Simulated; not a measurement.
# BP+ (quartet): one geometry, many settings at distance B1–P2 = 2.491 Å

Aim: run BP+ (quartet) at one geometry under a spread of methods and options, and see what each costs and gives.

Method: the settings change from run to run; program: unnamed code, Gaussian basis.

15 further runs of the same task are left out: 9 that didn't finish, 6 set aside as unsound or not needed. Runs told in other sessions of the task aren't counted.

## Step 1: What is computed

The geometry derives from a PBE0/def2-TZVP stationary point (not a proven minimum). One bond is set to the value named and the two fragments are kept rigid.

2 atoms, charge 1, spin multiplicity 4.

Atoms are counted from 1 here; the program's logs count them from 0.

No contacts short enough for the rule that draws bonds.

## Step 2: MP2 on UHF/cc-pVDZ

File in.yaml:

```yaml
crystal:
  periodic: [false, false, false]
  atoms:
    - {symbol: B, position_ang: [0.000000, 0.000000, 0.000000]}
    - {symbol: P, position_ang: [0.000000, 0.000000, 2.491000]}
basis:
  gaussian: {orbitals: cc-pVDZ, fitting: {mean_field: def2-universal-jkfit}}
total_charge: 1
magnetization: {spin_polarized: true, initial_magnetization: 3}
correlation: {method: mp2, electrons: valence}
```

On the command line:

```
> dft run in.yaml --threads 1 --pin off --events-out ev --progress --plain --max-ram 2393MiB
```

Output:

```text
Functional definition: HF
  name "HF"
  cite "Fock, Z. Phys. 61, 126 (1930) doi:10.1007/BF01340294"
  parent pbe
  exchange = exact_x
  correlation = 0
203 factors; integrals over basis functions are off by at most 4.0e-2 eV
mean field evaluation 1: about -9930.3515 eV, gradient 8.7e0 eV
mean field evaluation 2: about -9931.3147 eV, gradient 3.2e0 eV
mean field evaluation 4: about -9931.5491 eV, gradient 8.3e-1 eV
mean field evaluation 8: about -9931.5992 eV, gradient 7.9e-6 eV
mean field evaluation 16: about -9931.5960 eV, gradient 2.1e-1 eV
mean field -9931.59923288 eV, -364.9795399287 hartree, gradient 7.9e-6 eV, S^2 3.827366; 2 other end points of the search recorded, 0 dependent functions left out
6 core orbitals not correlated: weight in the atoms' cores, before any rotation towards them, 1.000 or more for the frozen orbitals, at most 0.000 for the correlated occupied ones
reference -9931.59923288 eV, -364.9795399287 hartree; 5, 2 occupied and 21, 24 virtual orbitals, 203 factors
second order -2.72860490 eV of doubles, -0.00000000 eV of singles
Total energy: -9934.32783778 eV, -365.0798143092 hartree
```

It took 0.15 s on 1 thread of Intel Xeon at 2.80GHz, shared host.

From the report: ⟨S²⟩ of the determinant 3.827 (pure quartet: 3.75).

## Step 3: BCCD/cc-pVDZ

File in.yaml:

```yaml
crystal:
  periodic: [false, false, false]
  atoms:
    - {symbol: B, position_ang: [0.000000, 0.000000, 0.000000]}
    - {symbol: P, position_ang: [0.000000, 0.000000, 2.491000]}
basis:
  gaussian: {orbitals: cc-pVDZ}
total_charge: 1
magnetization: {spin_polarized: true, initial_magnetization: 3}
hamiltonian: {xc: {name: B3LYP}}
correlation: {method: bccd, electrons: all}
```

The command is unchanged.

Output, shortened:

```text
Functional definition: B3LYP
  name "B3LYP"
  cite "Stephens, Devlin, Chabalowski & Frisch, J. Phys. Chem. 98, 11623 (1994) doi:10.1021/j100096a001"
  cite "Becke, Phys. Rev. A 38, 3098 (1988) doi:10.1103/PhysRevA.38.3098"
  cite "Lee, Yang & Parr, Phys. Rev. B 37, 785 (1988) doi:10.1103/PhysRevB.37.785"
  cite "Vosko, Wilk & Nusair, Can. J. Phys. 58, 1200 (1980) doi:10.1139/p80-159"
[...]
325 factors; integrals over basis functions are off by at most 1.4e-3 eV
[...]
mean field -9950.79466256 eV, -365.6849589581 hartree, gradient 3.2e-6 eV, S^2 3.764046; 0 other end points of the search recorded, 0 dependent functions left out
reference -9931.14538627 eV, -364.9628613732 hartree; 11, 8 occupied and 21, 24 virtual orbitals, 325 factors
second order -3.33141935 eV of doubles, -0.28606597 eV of singles
cycle   1  -4.10483003 eV  change   -4.9e-1 eV  update   8.8e-2
[...]
cycle  12  -4.48399208 eV  change   -1.3e-5 eV  update   2.0e-5
Total energy: -9935.62937834 eV, -365.1276450426 hartree
```

Run time: 1.4 s. Hardware: 1 thread of Intel Xeon at 2.80GHz, shared host.

From the report: ⟨S²⟩ of the determinant 3.764 (pure quartet: 3.75); correlation -4.4840 eV; largest double amplitude 0.10.

## Step 4: BCCD(T)/cc-pVDZ

in.yaml, as its differences from that of step 3:

```diff
@@ -10,2 +10,4 @@
 hamiltonian: {xc: {name: B3LYP}}
-correlation: {method: bccd, electrons: all}
+correlation: {method: bccd_t, electrons: all}
+scf: {lower_state_search: off}
+output: {forces: true}
```

The command is unchanged.

Output, shortened:

```text
Functional definition: B3LYP
  name "B3LYP"
  cite "Stephens, Devlin, Chabalowski & Frisch, J. Phys. Chem. 98, 11623 (1994) doi:10.1021/j100096a001"
  cite "Becke, Phys. Rev. A 38, 3098 (1988) doi:10.1103/PhysRevA.38.3098"
  cite "Lee, Yang & Parr, Phys. Rev. B 37, 785 (1988) doi:10.1103/PhysRevB.37.785"
  cite "Vosko, Wilk & Nusair, Can. J. Phys. 58, 1200 (1980) doi:10.1139/p80-159"
[...]
325 factors; integrals over basis functions are off by at most 1.4e-3 eV
[...]
mean field -9950.79466256 eV, -365.6849589581 hartree, gradient 3.2e-6 eV, S^2 3.764046; 0 other end points of the search recorded, 0 dependent functions left out
reference -9931.14538627 eV, -364.9628613732 hartree; 11, 8 occupied and 21, 24 virtual orbitals, 325 factors
second order -3.33141935 eV of doubles, -0.28606597 eV of singles
cycle   1  -4.10483002 eV  change   -4.9e-1 eV  update   8.8e-2
[...]
cycle  16  -4.48397764 eV  change   -5.3e-9 eV  update   6.1e-7
perturbative correction -0.13479965 eV, -0.0049537959 hartree
[...]
Total energy: -9935.76416356 eV, -365.1325983080 hartree
Atom 0 at     0.000000     0.000000     0.000000 Å, force    -0.000000     0.000000     1.199985 eV/Å
Atom 1 at     0.000000     0.000000     2.491000 Å, force    -0.000000    -0.000000    -1.199985 eV/Å
Dipole moment:     0.000000    -0.000000    -0.776201 e Å
Checks for a lower state left out: starts, cluster_reference, orbital_swaps, neighbouring_geometries, increment
```

Wall time 4.6 s (1 thread of Intel Xeon at 2.80GHz, shared host).

From the report: ⟨S²⟩ of the determinant 3.764 (pure quartet: 3.75); correlation -4.6188 eV; largest double amplitude 0.10.

## Step 5: CCSDT(Q) on ROHF/6-31G

File in.yaml:

```yaml
crystal:
  periodic: [false, false, false]
  atoms:
    - {symbol: B, position_ang: [0.000000, 0.000000, 0.000000]}
    - {symbol: P, position_ang: [0.000000, 0.000000, 2.491000]}
basis:
  gaussian: {orbitals: 6-31G}
total_charge: 1
magnetization: {spin_polarized: false, initial_magnetization: 3}
correlation: {method: ccsdt_q, electrons: valence, diis_vectors: 1}
scf: {lower_state_search: off}
```

Same command.

Output, shortened:

```text
Functional definition: HF
  name "HF"
  cite "Fock, Z. Phys. 61, 126 (1930) doi:10.1007/BF01340294"
  parent pbe
[...]
445 factors; integrals over basis functions are off by at most 8.5e-8 eV
[...]
mean field -9930.50551187 eV, -364.9393464228 hartree, gradient 3.1e-6 eV, S^2 3.750000; 0 other end points of the search recorded, 0 dependent functions left out
6 core orbitals not correlated: weight in the atoms' cores, before any rotation towards them, 1.000 or more for the frozen orbitals, at most 0.000 for the correlated occupied ones
reference -9930.50551187 eV, -364.9393464228 hartree; 5, 2 occupied and 11, 14 virtual orbitals, 445 factors
second order -1.37347326 eV of doubles, -0.07098290 eV of singles
cycle   1  -1.93015032 eV  change   -4.8e-1 eV  update   9.4e-2
[...]
cycle  36  -2.42345131 eV  change    6.2e-8 eV  update   8.3e-7
perturbative correction -0.00165767 eV, -0.0000609184 hartree
Total energy: -9932.93062086 eV, -365.0284675343 hartree
Checks for a lower state left out: stability, starts, cluster_reference, orbital_swaps, neighbouring_geometries, increment
```

Run time: 1.9 s. Hardware: 1 thread of Intel Xeon at 2.80GHz, shared host.

From the report: correlation -2.4251 eV; T1 0.042; largest double amplitude 0.13.

## Step 6: BCCD(T) on ROHF/cc-pVDZ

File in.yaml:

```yaml
crystal:
  periodic: [false, false, false]
  atoms:
    - {symbol: B, position_ang: [0.000000, 0.000000, 0.000000]}
    - {symbol: P, position_ang: [0.000000, 0.000000, 2.491000]}
basis:
  gaussian: {orbitals: cc-pVDZ}
total_charge: 1
magnetization: {spin_polarized: false, initial_magnetization: 3}
correlation: {method: bccd_t, electrons: all}
```

Same command.

Output, shortened:

```text
Functional definition: HF
  name "HF"
  cite "Fock, Z. Phys. 61, 126 (1930) doi:10.1007/BF01340294"
  parent pbe
[...]
325 factors; integrals over basis functions are off by at most 1.4e-3 eV
[...]
mean field -9931.32642312 eV, -364.9695143550 hartree, gradient 2.4e-6 eV, S^2 3.750000; 5 other end points of the search recorded, 0 dependent functions left out
[...]
determinant -9931.32642312 eV, -364.9695143550 hartree, with singles and doubles -9935.63918965 eV, -365.1280056016 hartree
determinant -9928.84471021 eV, -364.8783130877 hartree, with singles and doubles -9932.94404247 eV, -365.0289607694 hartree
determinant -9928.53729632 eV, -364.8670158355 hartree, with singles and doubles -9932.50523773 eV, -365.0128349927 hartree
determinant -9925.66660806 eV, -364.7615199877 hartree, with singles and doubles -9930.34793538 eV, -364.9335555938 hartree
reference -9931.32642312 eV, -364.9695143550 hartree; 11, 8 occupied and 21, 24 virtual orbitals, 325 factors
second order -3.13851681 eV of doubles, -0.07835342 eV of singles
cycle   1  -4.31523318 eV  change   -2.5e-3 eV  update   9.3e-3
[...]
cycle   9  -4.30293760 eV  change    4.2e-6 eV  update   1.6e-5
perturbative correction -0.13479533 eV, -0.0049536371 hartree
Total energy: -9935.76415605 eV, -365.1325980321 hartree
```

Wall time 2.4 s (1 thread of Intel Xeon at 2.80GHz, shared host).

From the report: correlation -4.4377 eV; largest double amplitude 0.10.

## Step 7: CASSCF(5,9)/cc-pVDZ

in.yaml, as its differences from that of step 6:

```diff
@@ -9,2 +9,3 @@
 magnetization: {spin_polarized: false, initial_magnetization: 3}
-correlation: {method: bccd_t, electrons: all}
+correlation: {active_space: {window: {electrons: 5, orbitals: 9}, states: [{multiplicity: 4, weights: [1, 1, 1, 0.5]}, {multiplicity: 6, weights: [1]}]}}
+scf: {lower_state_search: full}
```

Launched as before.

Output, shortened:

```text
Functional definition: HF
  name "HF"
  cite "Fock, Z. Phys. 61, 126 (1930) doi:10.1007/BF01340294"
  parent pbe
[...]
570 factors; integrals over basis functions are off by at most 1.7e-7 eV
[...]
mean field -9931.32644029 eV, -364.9695149860 hartree, gradient 2.4e-6 eV, S^2 3.750000; 9 other end points of the search recorded, 0 dependent functions left out
reference -9931.32644029 eV, -364.9695149860 hartree; 11, 8 occupied and 21, 24 virtual orbitals, 570 factors
state -9932.95122981 eV, -365.0292248994 hartree
state -9930.23591655 eV, -364.9294389776 hartree
state -9930.03965531 eV, -364.9222265101 hartree
state -9929.71990125 eV, -364.9104757649 hartree
state -9928.68127456 eV, -364.8723069382 hartree
Total energy: -9930.39289486 eV, -364.9352078239 hartree
```

Wall time 11 s (1 thread of Intel Xeon at 2.80GHz, shared host).

From the report: 1,134 determinants; active occupations (of the averaged states) 1.63, 1.00, 0.89, 0.63, 0.57, 0.24, 0.03, 0.01, 0.00.

## Step 8: All runs side by side

Where basis and cores are those of an earlier FCI/cc-pVDZ run (-9935.6287 eV), and the records show the same count of frozen orbitals and kind of state, the miss against it is given; a blank cell means that this couldn't be shown.

```
                                       level  correlated  functions  energy (eV)  from FCI (meV)    time
                          MP2 on UHF/cc-pVDZ     valence         32   -9934.3278          1300.9  0.15 s
            BCCD/cc-pVDZ (on B3LYP orbitals)         all         32   -9935.6294                   1.4 s
         BCCD(T)/cc-pVDZ (on B3LYP orbitals)         all         32   -9935.7642                   4.6 s
                      CCSDT(Q) on ROHF/6-31G     valence         22   -9932.9306                   1.9 s
                     BCCD(T) on ROHF/cc-pVDZ         all         32   -9935.7642                   2.4 s
CASSCF(5,9)/cc-pVDZ (mean of several states)                     32   -9930.3929                    11 s
```

## Step 9: What came out

| quantity | value |
| --- | --- |
| runs | 6 |
| quickest | MP2 on UHF/cc-pVDZ, 0.15 s |
| slowest | CASSCF(5,9)/cc-pVDZ (mean of several states), 11 s |

Total energies in different bases, with other cores or another treatment of relativity can't be set against each other. CASSCF(5,9)/cc-pVDZ (mean of several states) took 70 times as long as MP2 on UHF/cc-pVDZ; the jobs differ in more than the method.
